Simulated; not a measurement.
AlNi (CsCl type, Pm-3m), PBE (plane waves, PAW), all energies at zero smearing, with the estimated change up to a 700 eV cutoff added, with one set of potentials and settings (totals compare only within such a set). Cell of 2 atoms (1 Al, 1 Ni): -6378.532 eV.

```tsv
element	reference phase	E (eV/atom)
Al	Fm-3m, 1 atoms in the cell	-537.5049
Ni	Fm-3m, 1 atoms in the cell, spin-polarised	-5839.7239
```

Formation energy per atom, worked out: (-6378.532 − 1×(-537.5049) − 1×(-5839.7239))/2 = -0.651 eV/atom (-63 kJ per mol of atoms), at 0 K, without zero-point energy or fitted corrections.

Measured, for comparison: ΔH_f (eV/atom) -0.64 [room temperature; 298 K; as given in Amanda Wang, Ryan Kingsbury, Matthew McDermott et al., Scientific Reports (2021), doi:10.1038/s41598-021-94550-5] against -0.65. The calculation is for a static lattice.

The PBE relaxation kept the symmetry of its start. No spin polarisation was allowed. The references are the lowest solids computed at this level, not always the standard phases.

Potentials: the later of the program's two PAW sets.
